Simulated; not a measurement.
# SiH₂ (triplet): one geometry, many settings at scale of all distances = 1.974

What do other methods and options give for SiH₂ (triplet) at this geometry, and how long do they take?

Program: an electronic-structure code, Gaussian basis. Level of theory: the settings change from run to run. These are calculated values, not measurements.

17 further runs of the same task are left out: 10 that didn't finish, 7 set aside as unsound or not needed.

### 1 The system

The geometry derives from a PBE0/def2-TZVP stationary point (not a proven minimum). All distances are scaled together.

3 atoms, charge 0, spin multiplicity 3.

Atoms are counted from 1 here; the program's logs count them from 0.

No contacts short enough for the rule that draws bonds.

Geometry (Å):

```xyz
3
H2Si
Si    0.00000   -0.10016    0.00000
H     0.00000    1.39545   -2.52351
H     0.00000    1.39544    2.52351
```

### 2 CISDT/STO-3G

The input, in.yaml:

```yaml
crystal:
  periodic: [false, false, false]
  atoms:
    - {symbol: Si, position_ang: [0.000000, -0.100160, 0.000000]}
    - {symbol: H, position_ang: [0.000000, 1.395447, -2.523509]}
    - {symbol: H, position_ang: [0.000000, 1.395444, 2.523511]}
basis:
  gaussian: {orbitals: STO-3G}
magnetization: {spin_polarized: false, initial_magnetization: 2}
correlation: {active_space: {ras: {orbitals: [2, 2, 2], electrons: 6, max_holes: 3, max_particles: 3}, fixed_orbitals: true}}
output: {forces: true}
```

The run is started by

```bash
$ dft run in.yaml --threads 1 --pin off --events-out ev --progress --plain --max-ram 2393MiB
```

Standard output:

```text
Functional definition: HF
  name "HF"
  cite "Fock, Z. Phys. 61, 126 (1930) doi:10.1007/BF01340294"
  parent pbe
  exchange = exact_x
  correlation = 0
113 factors; integrals over basis functions are off by at most 1.7e-5 eV
mean field evaluation 1: about -7787.3022 eV, gradient 7.1e0 eV
mean field evaluation 2: about -7787.3085 eV, gradient 7.1e0 eV
mean field evaluation 4: about -7787.6517 eV, gradient 6.0e0 eV
mean field evaluation 8: about -7788.5627 eV, gradient 8.5e-2 eV
mean field evaluation 16: about -7788.5613 eV, gradient 1.5e-5 eV
mean field evaluation 32: about -7790.8519 eV, gradient 2.4e0 eV
mean field evaluation 64: about -7791.1296 eV, gradient 1.0e-1 eV
mean field evaluation 96: about -7791.1614 eV, gradient 1.4e-1 eV
mean field evaluation 128: about -7791.1312 eV, gradient 5.1e-3 eV
mean field -7791.18063900 eV, -286.3206074313 hartree, gradient 1.0e-6 eV, S^2 2.000000; 16 other end points of the search recorded, 0 dependent functions left out
reference -7791.18063900 eV, -286.3206074313 hartree; 9, 7 occupied and 2, 4 virtual orbitals, 113 factors
state -7793.96060092 eV, -286.4227691474 hartree
the calculation of the forces begins
Total energy: -7793.96060092 eV, -286.4227691474 hartree
Atom 0 at     0.000000    -0.100160     0.000000 Å, force    -0.000000     0.508116     0.000000 eV/Å
Atom 1 at     0.000000     1.395447    -2.523509 Å, force     0.000000    -0.254058     0.409356 eV/Å
Atom 2 at     0.000000     1.395444     2.523511 Å, force    -0.000000    -0.254058    -0.409356 eV/Å
Dipole moment:     0.000000    -0.052456    -0.000000 e Å
```

Wall time 0.15 s (1 thread of Arm Neoverse V2, shared host).

From the report: 100 determinants.

### 3 BCCD(T)/6-31G

The input, in.yaml:

```yaml
crystal:
  periodic: [false, false, false]
  atoms:
    - {symbol: Si, position_ang: [0.000000, -0.100160, 0.000000]}
    - {symbol: H, position_ang: [0.000000, 1.395447, -2.523509]}
    - {symbol: H, position_ang: [0.000000, 1.395444, 2.523511]}
basis:
  gaussian: {orbitals: 6-31G}
magnetization: {spin_polarized: false, initial_magnetization: 2}
hamiltonian: {xc: {name: PBE0}}
correlation: {method: bccd_t, electrons: outside_noble_gas}
```

Same command.

Standard output (excerpt; [...] marks lines left out):

```text
Functional definition: PBE0
  name "PBE0"
  cite "Adamo & Barone, J. Chem. Phys. 110, 6158 (1999) doi:10.1063/1.478522"
  cite "Perdew, Burke & Ernzerhof, Phys. Rev. Lett. 77, 3865 (1996) doi:10.1103/PhysRevLett.77.3865"
  parent pbe
[...]
206 factors; integrals over basis functions are off by at most 2.1e-4 eV
[...]
mean field -7897.37633027 eV, -290.2232271036 hartree, gradient 1.9e-6 eV, S^2 2.000000; 8 other end points of the search recorded, 0 dependent functions left out
[...]
unrestricted determinant -7886.19085066 eV, -289.8121683098 hartree, S^2 2.8231
5 core orbitals not correlated: weight in the atoms' cores, before any rotation towards them, 1.000 or more for the frozen orbitals, at most 0.000 for the correlated occupied ones
reference -7884.72980966 eV, -289.7584760434 hartree; 4, 2 occupied and 8, 10 virtual orbitals, 206 factors
second order -1.55342384 eV of doubles, -0.15519507 eV of singles
cycle   1  -1.97247542 eV  change   -5.1e-1 eV  update   1.2e-1
[...]
cycle  38  -2.74414566 eV  change    2.0e-7 eV  update   2.4e-6
perturbative correction -0.03647541 eV, -0.0013404468 hartree
WARN: these amplitudes may be one of several solutions (largest doubles amplitude 0.34, level shift 1.89 eV)
Total energy: -7887.51043074 eV, -289.8606619832 hartree
```

Run time: 1.4 s. Hardware: 1 thread of Arm Neoverse V2, shared host.

From the report: correlation -2.7806 eV; largest double amplitude 0.34. The report flags that the cluster equations may have other roots.

### 4 CASCI(6,7)/cc-pVDZ

Edit in.yaml of step 3 so:

```diff
@@ -7,5 +7,5 @@
 basis:
-  gaussian: {orbitals: 6-31G}
+  gaussian: {orbitals: cc-pVDZ}
 magnetization: {spin_polarized: false, initial_magnetization: 2}
-hamiltonian: {xc: {name: PBE0}}
-correlation: {method: bccd_t, electrons: outside_noble_gas}
+correlation: {active_space: {window: {electrons: 6, orbitals: 7}, fixed_orbitals: true}}
+output: {forces: true}
```

Same command.

Standard output (excerpt; [...] marks lines left out):

```text
Functional definition: HF
  name "HF"
  cite "Fock, Z. Phys. 61, 126 (1930) doi:10.1007/BF01340294"
  parent pbe
[...]
273 factors; integrals over basis functions are off by at most 3.2e-4 eV
[...]
mean field -7885.61967562 eV, -289.7911780141 hartree, gradient 3.2e-6 eV, S^2 2.000000; 24 other end points of the search recorded, 0 dependent functions left out
reference -7885.61967562 eV, -289.7911780141 hartree; 9, 7 occupied and 19, 21 virtual orbitals, 273 factors
state -7887.28125363 eV, -289.8522398796 hartree
[...]
WARN: the results are in doubt because the forces break the atoms' symmetry
Total energy: -7887.28125363 eV, -289.8522398796 hartree
Atom 0 at     0.000000    -0.100160     0.000000 Å, force     0.000000     0.537540     0.682777 eV/Å
Atom 1 at     0.000000     1.395447    -2.523509 Å, force    -0.000000    -0.066441     0.130836 eV/Å
Atom 2 at     0.000000     1.395444     2.523511 Å, force    -0.000000    -0.471099    -0.813613 eV/Å
Dipole moment:     0.000000    -0.063614    -0.120380 e Å
In doubt: the forces break the atoms' symmetry
```

Run time: 0.57 s. Hardware: 1 thread of Arm Neoverse V2, shared host.

From the report: 600 determinants; active occupations 1.97, 1.60, 1.00, 1.00, 0.33, 0.10, 0.00. The program marks this result as in doubt; its last lines say why.

### 5 CCSDT(Q)/B on ROHF/cc-pVDZ

Edit in.yaml of step 4 so:

```diff
@@ -9,3 +9,3 @@
 magnetization: {spin_polarized: false, initial_magnetization: 2}
-correlation: {active_space: {window: {electrons: 6, orbitals: 7}, fixed_orbitals: true}}
-output: {forces: true}
+correlation: {method: ccsdt_q_b, electrons: outside_noble_gas}
+scf: {lower_state_search: off}
```

Launched as before.

Standard output (excerpt; [...] marks lines left out):

```text
Functional definition: HF
  name "HF"
  cite "Fock, Z. Phys. 61, 126 (1930) doi:10.1007/BF01340294"
  parent pbe
[...]
480 factors; integrals over basis functions are off by at most 1.3e-7 eV
[...]
mean field -7884.53322199 eV, -289.7512515794 hartree, gradient 3.1e-6 eV, S^2 2.000000; 0 other end points of the search recorded, 0 dependent functions left out
5 core orbitals not correlated: weight in the atoms' cores, before any rotation towards them, 1.000 or more for the frozen orbitals, at most 0.000 for the correlated occupied ones
reference -7884.53322199 eV, -289.7512515794 hartree; 4, 2 occupied and 19, 21 virtual orbitals, 480 factors
second order -2.53563766 eV of doubles, -0.42212993 eV of singles
cycle   1  -3.13546532 eV  change   -9.1e-1 eV  update   1.4e-1
[...]
cycle  50  -4.86053862 eV  change    9.2e-8 eV  update   3.8e-8
perturbative correction -0.05820148 eV, -0.0021388650 hartree
WARN: these amplitudes may be one of several solutions (largest doubles amplitude 0.39, level shift 4.88 eV)
Total energy: -7889.45196209 eV, -289.9320119442 hartree
Checks for a lower state left out: stability, starts, cluster_reference, orbital_swaps, neighbouring_geometries, increment
```

It took 5 s on 1 thread of Arm Neoverse V2, shared host.

From the report: correlation -4.9187 eV; T1 0.096; largest double amplitude 0.39. The report flags that the cluster equations may have other roots.

### 6 CCSD on ROHF/cc-pVDZ

Edit in.yaml of step 5 so:

```diff
@@ -9,3 +9,4 @@
 magnetization: {spin_polarized: false, initial_magnetization: 2}
-correlation: {method: ccsdt_q_b, electrons: outside_noble_gas}
-scf: {lower_state_search: off}
+correlation: {method: ccsd, electrons: outside_noble_gas, diis_vectors: 1}
+scf: {lower_state_search: full}
+output: {forces: true}
```

Launched as before.

Standard output (excerpt; [...] marks lines left out):

```text
Functional definition: HF
  name "HF"
  cite "Fock, Z. Phys. 61, 126 (1930) doi:10.1007/BF01340294"
  parent pbe
[...]
273 factors; integrals over basis functions are off by at most 3.2e-4 eV
[...]
mean field -7885.61967562 eV, -289.7911780141 hartree, gradient 3.2e-6 eV, S^2 2.000000; 29 other end points of the search recorded, 0 dependent functions left out
[...]
determinant -7885.61967562 eV, -289.7911780141 hartree, with singles and doubles -7889.09646425 eV, -289.9189476396 hartree
determinant -7885.44568303 eV, -289.7847839042 hartree, with singles and doubles -7887.77980040 eV, -289.8705611354 hartree
determinant -7885.42178728 eV, -289.7839057518 hartree, with singles and doubles -7888.89637091 eV, -289.9115943448 hartree
determinant -7885.39225662 eV, -289.7828205200 hartree, with singles and doubles -7887.86565260 eV, -289.8737161457 hartree
[...]
reference -7885.61967562 eV, -289.7911780141 hartree; 4, 2 occupied and 19, 21 virtual orbitals, 273 factors
second order -2.13649638 eV of doubles, -0.06994306 eV of singles
cycle   1  -2.76245820 eV  change   -6.0e-1 eV  update   1.3e-1
[...]
cycle  12  -3.49019993 eV  change    2.9e-8 eV  update   9.3e-8
WARN: the results are in doubt because among natural orbitals full CI differs from the method by -0.121 eV
[...]
WARN: the results are in doubt because the forces break the atoms' symmetry
Total energy: -7889.10987555 eV, -289.9194404959 hartree
Atom 0 at     0.000000    -0.100160     0.000000 Å, force    -0.000000     0.499729     0.843022 eV/Å
Atom 1 at     0.000000     1.395447    -2.523509 Å, force     0.000000    -0.000049     0.056840 eV/Å
Atom 2 at     0.000000     1.395444     2.523511 Å, force     0.000000    -0.499679    -0.899862 eV/Å
Dipole moment:    -0.000000    -0.115749    -0.231859 e Å
In doubt: the forces break the atoms' symmetry
In doubt: among natural orbitals full CI differs from the method by -0.121 eV
```

It took 3 s on 1 thread of Arm Neoverse V2, shared host.

From the report: correlation -3.4902 eV; T1 0.106; largest double amplitude 0.37. The program marks this result as in doubt; its last lines say why.

### 7 CCSDT(Q)/B on ROHF/aug-cc-pVDZ

The input, in.yaml:

```yaml
crystal:
  periodic: [false, false, false]
  atoms:
    - {symbol: Si, position_ang: [0.000000, -0.100160, 0.000000]}
    - {symbol: H, position_ang: [0.000000, 1.395447, -2.523509]}
    - {symbol: H, position_ang: [0.000000, 1.395444, 2.523511]}
basis:
  gaussian: {orbitals: aug-cc-pVDZ}
magnetization: {spin_polarized: false, initial_magnetization: 2}
correlation: {method: ccsdt_q_b, electrons: outside_noble_gas}
```

Launched as before.

Standard output (excerpt; [...] marks lines left out):

```text
Functional definition: HF
  name "HF"
  cite "Fock, Z. Phys. 61, 126 (1930) doi:10.1007/BF01340294"
  parent pbe
[...]
788 factors; integrals over basis functions are off by at most 1.4e-7 eV
[...]
mean field -7885.75292281 eV, -289.7960747579 hartree, gradient 2.6e-6 eV, S^2 2.000000; 25 other end points of the search recorded, 0 dependent functions left out
[...]
determinant -7885.75292281 eV, -289.7960747579 hartree, with singles and doubles -7889.29644767 eV, -289.9262968946 hartree
determinant -7885.55226147 eV, -289.7887005896 hartree, with singles and doubles -7889.09579024 eV, -289.9189228701 hartree
determinant -7885.52431795 eV, -289.7876736843 hartree, with singles and doubles -7887.96178832 eV, -289.8772490684 hartree
determinant -7885.46326824 eV, -289.7854301490 hartree, with singles and doubles -7888.04632027 eV, -289.8803555600 hartree
[...]
determinant -7884.31213675 eV, -289.7431268467 hartree, with singles and doubles -7889.01460698 eV, -289.9159394404 hartree
determinant -7885.55226147 eV, -289.7887005896 hartree, with singles and doubles -7889.07320808 eV, -289.9180929910 hartree
determinant -7885.55226147 eV, -289.7887005896 hartree, with singles and doubles -7889.08006377 eV, -289.9183449330 hartree
[...]
unrestricted determinant -7887.30052221 eV, -289.8529479868 hartree, S^2 2.9174
5 core orbitals not correlated: weight in the atoms' cores, before any rotation towards them, 1.000 or more for the frozen orbitals, at most 0.000 for the correlated occupied ones
reference -7885.75292281 eV, -289.7960747579 hartree; 4, 2 occupied and 36, 38 virtual orbitals, 788 factors
second order -2.23835721 eV of doubles, -0.07161439 eV of singles
cycle   1  -2.90330402 eV  change   -5.9e-1 eV  update   1.3e-1
[...]
cycle  10  -3.81670526 eV  change    1.0e-7 eV  update   7.5e-8
perturbative correction -0.03851682 eV, -0.0014154670 hartree
Total energy: -7889.60814489 eV, -289.9377515561 hartree
```

It took 36 s on 1 thread of Arm Neoverse V2, shared host; peak memory 0.26 GiB.

From the report: correlation -3.8552 eV; T1 0.121; largest double amplitude 0.29.

### 8 All runs side by side

Where basis and cores are those of an earlier FCI/cc-pVDZ run (-7889.4247 eV), and the state is the same kind, the miss against it is given. † marks a result that the program doubts.

```
                             level         correlated  functions  energy (eV)  from FCI (meV)    time
                      CISDT/STO-3G  outside noble gas         11   -7793.9606                  0.15 s
BCCD(T)/6-31G (on PBE0 orbitals) †  outside noble gas         17   -7887.5104                   1.4 s
              CASCI(6,7)/cc-pVDZ †                            28   -7887.2813          2143.5  0.57 s
      CCSDT(Q)/B on ROHF/cc-pVDZ †  outside noble gas         28   -7889.4520           -27.2     5 s
            CCSD on ROHF/cc-pVDZ †  outside noble gas         28   -7889.1099           314.8     3 s
    CCSDT(Q)/B on ROHF/aug-cc-pVDZ  outside noble gas         45   -7889.6081                    36 s
```

### 9 Summary of results

| quantity | value |
| --- | --- |
| runs | 6 |
| quickest | CISDT/STO-3G, 0.15 s |
| slowest | CCSDT(Q)/B on ROHF/aug-cc-pVDZ, 36 s |

**Reading.** Total energies in different bases, with other cores or another treatment of relativity can't be set against each other. CCSDT(Q)/B on ROHF/aug-cc-pVDZ took 237 times as long as CISDT/STO-3G; the jobs differ in more than the method. Among the correlated runs with a miss given, it spans -27 to +315 meV. Hartree-Fock, CASSCF and CASCI lack dynamic correlation by design.
